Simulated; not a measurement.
**NH₃+ (doublet): correlated methods under varied settings**

What do other methods and options give for NH₃+ (doublet) at this geometry, and how long do they take?

Program: an electronic-structure code, Gaussian basis. Level of theory: the settings change from run to run. These are calculated values, not measurements.

8 further runs of the same task are left out: 2 that didn't finish, 6 set aside as unsound or not needed.

## (1) The system

The geometry is a PBE0/def2-TZVP stationary point (not a proven minimum).

4 atoms, charge 1, spin multiplicity 2.

Atoms are counted from 1 here; the program's logs count them from 0.

Bond lengths: N1–H2 1.024 Å, N1–H3 1.024 Å, N1–H4 1.024 Å. Angles: H2–N1–H3 120.0°, H2–N1–H4 120.0°, H3–N1–H4 120.0°.

As a file:

```xyz
4
charge 1, multiplicity 2
N     0.00000    0.00000    0.00000
H     1.02402    0.01375   -0.00007
H    -0.52392    0.87995   -0.00276
H    -0.50010   -0.89370    0.00283
```

## (2) BCCD(T) on ROHF/def2-TZVP

The input, in.yaml:

```yaml
crystal:
  periodic: [false, false, false]
  atoms:
    - {symbol: N, position_ang: [0.000000, 0.000000, 0.000000]}
    - {symbol: H, position_ang: [1.024021, 0.013755, -0.000070]}
    - {symbol: H, position_ang: [-0.523923, 0.879946, -0.002762]}
    - {symbol: H, position_ang: [-0.500098, -0.893701, 0.002832]}
basis:
  gaussian: {orbitals: def2-TZVP}
total_charge: 1
magnetization: {spin_polarized: false, initial_magnetization: 1}
correlation: {method: bccd_t, electrons: outside_noble_gas}
scf: {lower_state_search: light}
output: {forces: true}
```

Launch:

```
$ dft run in.yaml --threads 1 --pin off --events-out ev --progress --plain --max-ram 2176MiB
```

Standard output, shortened:

```text
Functional definition: HF
  name "HF"
  cite "Fock, Z. Phys. 61, 126 (1930) doi:10.1007/BF01340294"
  parent pbe
[...]
350 factors; integrals over basis functions are off by at most 2.0e-3 eV
[...]
mean field -1521.04243956 eV, -55.8972786542 hartree, gradient 2.7e-6 eV, S^2 0.750000; 0 other end points of the search recorded, 0 dependent functions left out
1 core orbitals not correlated: weight in the atoms' cores, before any rotation towards them, 1.000 or more for the frozen orbitals, at most 0.000 for the correlated occupied ones
reference -1521.04243956 eV, -55.8972786542 hartree; 4, 3 occupied and 44, 45 virtual orbitals, 350 factors
second order -4.71687942 eV of doubles, -0.09136412 eV of singles
cycle   1  -5.20279249 eV  change   -3.9e-1 eV  update   3.4e-2
[...]
cycle   9  -5.33201678 eV  change   -6.1e-6 eV  update   3.2e-6
perturbative correction -0.11976609 eV, -0.0044013226 hartree
[...]
Total energy: -1526.49422243 eV, -56.0976279795 hartree
Atom 0 at     0.000000     0.000000     0.000000 Å, force     0.000008     0.000000    -0.000000 eV/Å
Atom 1 at     1.024021     0.013755    -0.000070 Å, force     0.060996     0.000819    -0.000004 eV/Å
Atom 2 at    -0.523923     0.879946    -0.002762 Å, force    -0.031212     0.052424    -0.000165 eV/Å
Atom 3 at    -0.500098    -0.893701     0.002832 Å, force    -0.029793    -0.053244     0.000169 eV/Å
Dipole moment:     0.000000     0.000000    -0.000000 e Å
```

Run time: 1.7 s. Hardware: 1 thread of AMD EPYC 9R45, shared host.

From the report: correlation -5.4518 eV; largest double amplitude 0.03.

## (3) BCCD(T)/6-31++G**

in.yaml, as its differences from that of step 2:

```diff
@@ -8,7 +8,6 @@
 basis:
-  gaussian: {orbitals: def2-TZVP}
+  gaussian: {orbitals: "6-31++G**"}
 total_charge: 1
 magnetization: {spin_polarized: false, initial_magnetization: 1}
+hamiltonian: {xc: {name: B3LYP}}
 correlation: {method: bccd_t, electrons: outside_noble_gas}
-scf: {lower_state_search: light}
-output: {forces: true}
```

Launched as before.

Standard output, shortened:

```text
Functional definition: B3LYP
  name "B3LYP"
  cite "Stephens, Devlin, Chabalowski & Frisch, J. Phys. Chem. 98, 11623 (1994) doi:10.1021/j100096a001"
  cite "Becke, Phys. Rev. A 38, 3098 (1988) doi:10.1103/PhysRevA.38.3098"
  cite "Lee, Yang & Parr, Phys. Rev. B 37, 785 (1988) doi:10.1103/PhysRevB.37.785"
  cite "Vosko, Wilk & Nusair, Can. J. Phys. 58, 1200 (1980) doi:10.1139/p80-159"
[...]
347 factors; integrals over basis functions are off by at most 1.7e-3 eV
[...]
mean field -1529.06830330 eV, -56.1922237065 hartree, gradient 1.5e-6 eV, S^2 0.750000; 0 other end points of the search recorded, 0 dependent functions left out
1 core orbitals not correlated: weight in the atoms' cores, before any rotation towards them, 1.000 or more for the frozen orbitals, at most 0.000 for the correlated occupied ones
reference -1520.47058583 eV, -55.8762634172 hartree; 4, 3 occupied and 32, 33 virtual orbitals, 347 factors
second order -4.04807981 eV of doubles, -0.15422979 eV of singles
cycle   1  -4.57326274 eV  change   -3.7e-1 eV  update   3.3e-2
[...]
cycle   9  -4.69713612 eV  change   -4.5e-6 eV  update   2.6e-6
perturbative correction -0.06845405 eV, -0.0025156398 hartree
Total energy: -1525.23617600 eV, -56.0513956258 hartree
```

Run time: 0.75 s. Hardware: 1 thread of AMD EPYC 9R45, shared host.

From the report: correlation -4.7656 eV; largest double amplitude 0.03.

## (4) BCCD(T)/6-31G

in.yaml, as its differences from that of step 3:

```diff
@@ -8,6 +8,8 @@
 basis:
-  gaussian: {orbitals: "6-31++G**"}
+  gaussian: {orbitals: 6-31G}
 total_charge: 1
-magnetization: {spin_polarized: false, initial_magnetization: 1}
-hamiltonian: {xc: {name: B3LYP}}
+magnetization: {spin_polarized: true, initial_magnetization: 1}
+hamiltonian: {xc: {name: PBE}}
 correlation: {method: bccd_t, electrons: outside_noble_gas}
+scf: {omitted_lower_state_checks: [cluster_reference]}
+output: {forces: true}
```

Same command.

Standard output, shortened:

```text
Functional definition: PBE
  name "PBE"
  cite "Perdew, Burke & Ernzerhof, Phys. Rev. Lett. 77, 3865 (1996) doi:10.1103/PhysRevLett.77.3865"
  parent pbe
[...]
228 factors; integrals over basis functions are off by at most 3.2e-4 eV
[...]
mean field -1526.59587300 eV, -56.1013635688 hartree, gradient 7.7e-6 eV, S^2 0.752533; 0 other end points of the search recorded, 0 dependent functions left out
1 core orbitals not correlated: weight in the atoms' cores, before any rotation towards them, 1.000 or more for the frozen orbitals, at most 0.000 for the correlated occupied ones
reference -1519.92570538 eV, -55.8562394301 hartree; 4, 3 occupied and 10, 11 virtual orbitals, 228 factors
second order -2.39494743 eV of doubles, -0.03868122 eV of singles
cycle   1  -2.72046768 eV  change   -2.9e-1 eV  update   3.3e-2
[...]
cycle   8  -2.86085909 eV  change   -3.0e-6 eV  update   6.5e-6
perturbative correction -0.02367653 eV, -0.0008700966 hartree
[...]
Total energy: -1522.81024101 eV, -55.9622441592 hartree
Atom 0 at     0.000000     0.000000     0.000000 Å, force     0.000009     0.000000    -0.000000 eV/Å
Atom 1 at     1.024021     0.013755    -0.000070 Å, force     0.218646     0.002937    -0.000015 eV/Å
Atom 2 at    -0.523923     0.879946    -0.002762 Å, force    -0.111871     0.187894    -0.000590 eV/Å
Atom 3 at    -0.500098    -0.893701     0.002832 Å, force    -0.106784    -0.190831     0.000605 eV/Å
Dipole moment:     0.000000     0.000000    -0.000000 e Å
Checks for a lower state left out: cluster_reference
```

Wall time 0.51 s (1 thread of AMD EPYC 9R45, shared host).

From the report: ⟨S²⟩ of the determinant 0.753 (pure doublet: 0.75); correlation -2.8845 eV; largest double amplitude 0.04.

## (5) CCSDT on ROHF/STO-3G

The input, in.yaml:

```yaml
crystal:
  periodic: [false, false, false]
  atoms:
    - {symbol: N, position_ang: [0.000000, 0.000000, 0.000000]}
    - {symbol: H, position_ang: [1.024021, 0.013755, -0.000070]}
    - {symbol: H, position_ang: [-0.523923, 0.879946, -0.002762]}
    - {symbol: H, position_ang: [-0.500098, -0.893701, 0.002832]}
basis:
  gaussian: {orbitals: STO-3G}
total_charge: 1
magnetization: {spin_polarized: false, initial_magnetization: 1}
correlation: {method: ccsdt, electrons: valence, diis_vectors: 4}
output: {forces: true}
```

The command is unchanged.

Standard output, shortened:

```text
Functional definition: HF
  name "HF"
  cite "Fock, Z. Phys. 61, 126 (1930) doi:10.1007/BF01340294"
  parent pbe
[...]
108 factors; integrals over basis functions are off by at most 2.1e-8 eV
[...]
mean field -1502.06557780 eV, -55.1998918476 hartree, gradient 9.7e-6 eV, S^2 0.750000; 0 other end points of the search recorded, 0 dependent functions left out
[...]
1 core orbitals not correlated: weight in the atoms' cores, before any rotation towards them, 1.000 or more for the frozen orbitals, at most 0.000 for the correlated occupied ones
reference -1502.06557780 eV, -55.1998918476 hartree; 4, 3 occupied and 3, 4 virtual orbitals, 108 factors
second order -1.08631868 eV of doubles, -0.05214012 eV of singles
cycle   1  -1.45289387 eV  change   -3.1e-1 eV  update   4.1e-2
[...]
cycle  10  -1.64633470 eV  change   -3.8e-8 eV  update   4.2e-7
[...]
Total energy: -1503.71191250 eV, -55.2603935320 hartree
Atom 0 at     0.000000     0.000000     0.000000 Å, force     0.000014     0.000000    -0.000000 eV/Å
Atom 1 at     1.024021     0.013755    -0.000070 Å, force     2.708250     0.036378    -0.000185 eV/Å
Atom 2 at    -0.523923     0.879946    -0.002762 Å, force    -1.385637     2.327226    -0.007305 eV/Å
Atom 3 at    -0.500098    -0.893701     0.002832 Å, force    -1.322627    -2.363605     0.007490 eV/Å
Dipole moment:     0.000000     0.000000    -0.000000 e Å
```

Wall time 0.33 s (1 thread of AMD EPYC 9R45, shared host).

From the report: correlation -1.6463 eV; T1 0.016; largest double amplitude 0.07.

## (6) CCSDTQ on UHF/6-31G

in.yaml, as its differences from that of step 5:

```diff
@@ -8,6 +8,5 @@
 basis:
-  gaussian: {orbitals: STO-3G}
+  gaussian: {orbitals: 6-31G}
 total_charge: 1
-magnetization: {spin_polarized: false, initial_magnetization: 1}
-correlation: {method: ccsdt, electrons: valence, diis_vectors: 4}
-output: {forces: true}
+magnetization: {spin_polarized: true, initial_magnetization: 1}
+correlation: {method: ccsdtq, electrons: valence}
```

The command is unchanged.

Standard output, shortened:

```text
Functional definition: HF
  name "HF"
  cite "Fock, Z. Phys. 61, 126 (1930) doi:10.1007/BF01340294"
  parent pbe
[...]
339 factors; integrals over basis functions are off by at most 1.0e-7 eV
[...]
mean field -1519.99762700 eV, -55.8588825008 hartree, gradient 1.2e-6 eV, S^2 0.759951; 0 other end points of the search recorded, 0 dependent functions left out
1 core orbitals not correlated: weight in the atoms' cores, before any rotation towards them, 1.000 or more for the frozen orbitals, at most 0.000 for the correlated occupied ones
reference -1519.99762700 eV, -55.8588825008 hartree; 4, 3 occupied and 10, 11 virtual orbitals, 339 factors
second order -2.36036617 eV of doubles, -0.00000000 eV of singles
cycle   1  -2.65376349 eV  change   -2.9e-1 eV  update   3.7e-2
[...]
cycle  11  -2.83896982 eV  change    6.4e-7 eV  update   8.0e-7
Total energy: -1522.83659682 eV, -55.9632127173 hartree
```

Run time: 7 s. Hardware: 1 thread of AMD EPYC 9R45, shared host.

From the report: ⟨S²⟩ of the determinant 0.760 (pure doublet: 0.75); correlation -2.8390 eV; T1 0.007; largest double amplitude 0.04.

## (7) MP2 on UHF/6-31G

in.yaml, as its differences from that of step 6:

```diff
@@ -11,2 +11,3 @@
 magnetization: {spin_polarized: true, initial_magnetization: 1}
-correlation: {method: ccsdtq, electrons: valence}
+correlation: {method: mp2, electrons: outside_noble_gas}
+scf: {lower_state_search: off}
```

Same command.

Standard output, shortened:

```text
Functional definition: HF
  name "HF"
  cite "Fock, Z. Phys. 61, 126 (1930) doi:10.1007/BF01340294"
  parent pbe
[...]
228 factors; integrals over basis functions are off by at most 3.2e-4 eV
[...]
mean field -1519.99774315 eV, -55.8588867693 hartree, gradient 1.2e-6 eV, S^2 0.759951; 0 other end points of the search recorded, 0 dependent functions left out
1 core orbitals not correlated: weight in the atoms' cores, before any rotation towards them, 1.000 or more for the frozen orbitals, at most 0.000 for the correlated occupied ones
reference -1519.99774315 eV, -55.8588867693 hartree; 4, 3 occupied and 10, 11 virtual orbitals, 228 factors
second order -2.36031056 eV of doubles, -0.00000000 eV of singles
Total energy: -1522.35805372 eV, -55.9456265827 hartree
Checks for a lower state left out: stability, starts, cluster_reference, orbital_swaps, neighbouring_geometries, increment
```

Run time: 0.06 s. Hardware: 1 thread of AMD EPYC 9R45, shared host.

From the report: ⟨S²⟩ of the determinant 0.760 (pure doublet: 0.75).

## (8) MP2 on ROHF/def2-SVPD

in.yaml, as its differences from that of step 7:

```diff
@@ -8,6 +8,6 @@
 basis:
-  gaussian: {orbitals: 6-31G}
+  gaussian: {orbitals: def2-SVPD, fitting: {mean_field: def2-universal-jkfit}}
 total_charge: 1
-magnetization: {spin_polarized: true, initial_magnetization: 1}
-correlation: {method: mp2, electrons: outside_noble_gas}
+magnetization: {spin_polarized: false, initial_magnetization: 1}
+correlation: {method: mp2, electrons: all}
 scf: {lower_state_search: off}
```

Launched as before.

Standard output:

```text
Functional definition: HF
  name "HF"
  cite "Fock, Z. Phys. 61, 126 (1930) doi:10.1007/BF01340294"
  parent pbe
  exchange = exact_x
  correlation = 0
these checks for a lower state are left out or cut short: stability, starts, cluster_reference, orbital_swaps, neighbouring_geometries, increment
131 factors; integrals over basis functions are off by at most 2.1e-1 eV
mean field evaluation 1: about -1517.6819 eV, gradient 2.8e1 eV
mean field evaluation 2: about -1519.0481 eV, gradient 1.1e1 eV
mean field evaluation 4: about -1519.3369 eV, gradient 1.6e-1 eV
mean field evaluation 8: about -1519.3370 eV, gradient 2.0e-6 eV
mean field -1519.33704893 eV, -55.8346067046 hartree, gradient 2.0e-6 eV, S^2 0.750000; 0 other end points of the search recorded, 0 dependent functions left out
reference -1519.33704893 eV, -55.8346067046 hartree; 5, 4 occupied and 39, 40 virtual orbitals, 131 factors
second order -4.15800189 eV of doubles, -0.08503269 eV of singles
Total energy: -1523.58008351 eV, -55.9905353495 hartree
Checks for a lower state left out: stability, starts, cluster_reference, orbital_swaps, neighbouring_geometries, increment
```

Run time: 0.09 s. Hardware: 1 thread of AMD EPYC 9R45, shared host.

## (9) CASSCF(3,2)/6-31G*

in.yaml, as its differences from that of step 8:

```diff
@@ -8,6 +8,5 @@
 basis:
-  gaussian: {orbitals: def2-SVPD, fitting: {mean_field: def2-universal-jkfit}}
+  gaussian: {orbitals: "6-31G*"}
 total_charge: 1
 magnetization: {spin_polarized: false, initial_magnetization: 1}
-correlation: {method: mp2, electrons: all}
-scf: {lower_state_search: off}
+correlation: {active_space: {window: {electrons: 3, orbitals: 2}}}
```

The command is unchanged.

Standard output:

```text
Functional definition: HF
  name "HF"
  cite "Fock, Z. Phys. 61, 126 (1930) doi:10.1007/BF01340294"
  parent pbe
  exchange = exact_x
  correlation = 0
234 factors; integrals over basis functions are off by at most 8.2e-4 eV
mean field evaluation 1: about -1518.6797 eV, gradient 2.8e1 eV
mean field evaluation 2: about -1518.6789 eV, gradient 2.8e1 eV
mean field evaluation 4: about -1520.2347 eV, gradient 1.4e0 eV
mean field evaluation 8: about -1520.2406 eV, gradient 1.6e-6 eV
mean field -1520.24057725 eV, -55.8678107578 hartree, gradient 5.3e-6 eV, S^2 0.750000; 0 other end points of the search recorded, 0 dependent functions left out
reference -1520.24057725 eV, -55.8678107578 hartree; 5, 4 occupied and 16, 17 virtual orbitals, 234 factors
state -1520.24057725 eV, -55.8678107578 hartree
Total energy: -1520.24057725 eV, -55.8678107578 hartree
```

Wall time 0.09 s (1 thread of AMD EPYC 9R45, shared host).

From the report: 2 determinants; active occupations 2.00, 1.00. With so small a space the active step adds no correlation: the energy is the mean field's.

## (10) CCSDTQ on UHF/6-31G

in.yaml, as its differences from that of step 9:

```diff
@@ -8,5 +8,7 @@
 basis:
-  gaussian: {orbitals: "6-31G*"}
+  gaussian: {orbitals: 6-31G}
 total_charge: 1
-magnetization: {spin_polarized: false, initial_magnetization: 1}
-correlation: {active_space: {window: {electrons: 3, orbitals: 2}}}
+magnetization: {spin_polarized: true, initial_magnetization: 1}
+correlation: {method: ccsdtq, electrons: outside_noble_gas}
+accuracy: high
+output: {forces: true}
```

Launched as before.

Standard output, shortened:

```text
Functional definition: HF
  name "HF"
  cite "Fock, Z. Phys. 61, 126 (1930) doi:10.1007/BF01340294"
  parent pbe
[...]
348 factors; integrals over basis functions are off by at most 8.9e-9 eV
[...]
mean field -1519.99762702 eV, -55.8588825016 hartree, gradient 1.3e-8 eV, S^2 0.759951; 0 other end points of the search recorded, 0 dependent functions left out
1 core orbitals not correlated: weight in the atoms' cores, before any rotation towards them, 1.000 or more for the frozen orbitals, at most 0.000 for the correlated occupied ones
reference -1519.99762702 eV, -55.8588825016 hartree; 4, 3 occupied and 10, 11 virtual orbitals, 348 factors
second order -2.36036617 eV of doubles, -0.00000000 eV of singles
cycle   1  -2.65376343 eV  change   -2.9e-1 eV  update   3.7e-2
[...]
cycle  20  -2.83897021 eV  change  -2.1e-10 eV  update  1.8e-10
[...]
Total energy: -1522.83659723 eV, -55.9632127326 hartree
Atom 0 at     0.000000     0.000000     0.000000 Å, force     0.000009     0.000000    -0.000000 eV/Å
Atom 1 at     1.024021     0.013755    -0.000070 Å, force     0.229111     0.003078    -0.000016 eV/Å
Atom 2 at    -0.523923     0.879946    -0.002762 Å, force    -0.117225     0.196887    -0.000618 eV/Å
Atom 3 at    -0.500098    -0.893701     0.002832 Å, force    -0.111895    -0.199964     0.000634 eV/Å
Dipole moment:     0.000000     0.000000    -0.000000 e Å
```

Wall time 59 s (1 thread of AMD EPYC 9R45, shared host); peak memory 1.1 GiB.

From the report: ⟨S²⟩ of the determinant 0.760 (pure doublet: 0.75); correlation -2.8390 eV; T1 0.007; largest double amplitude 0.04.

## (11) The runs in one table

Where basis and cores are those of an earlier FCI/6-31G run (-1522.8362 eV), and the state is the same kind, the miss against it is given.

```csv
level,correlated,functions,energy (eV),from FCI (meV),time
BCCD(T) on ROHF/def2-TZVP,outside noble gas,49,-1526.4942,,1.7 s
BCCD(T)/6-31++G** (on B3LYP orbitals),outside noble gas,37,-1525.2362,,0.75 s
BCCD(T)/6-31G (on PBE orbitals),outside noble gas,15,-1522.8102,26.0,0.51 s
CCSDT on ROHF/STO-3G,valence,8,-1503.7119,,0.33 s
CCSDTQ on UHF/6-31G,valence,15,-1522.8366,-0.4,7 s
MP2 on UHF/6-31G,outside noble gas,15,-1522.3581,478.2,0.06 s
MP2 on ROHF/def2-SVPD,all,44,-1523.5801,,0.09 s
"CASSCF(3,2)/6-31G*",,21,-1520.2406,,0.09 s
CCSDTQ on UHF/6-31G,outside noble gas,15,-1522.8366,-0.4,59 s
```

## (12) Outcome

| quantity | value |
| --- | --- |
| runs | 9 |
| quickest | MP2 on UHF/6-31G, 0.06 s |
| slowest | CCSDTQ on UHF/6-31G, 59 s |

**Reading.** Total energies in different bases, with other cores or another treatment of relativity can't be set against each other. CCSDTQ on UHF/6-31G took 984 times as long as MP2 on UHF/6-31G; the jobs differ in more than the method. Among the correlated runs with a miss given, it spans -0 to +478 meV. Cores frozen from Kohn-Sham orbitals shift the total energy.
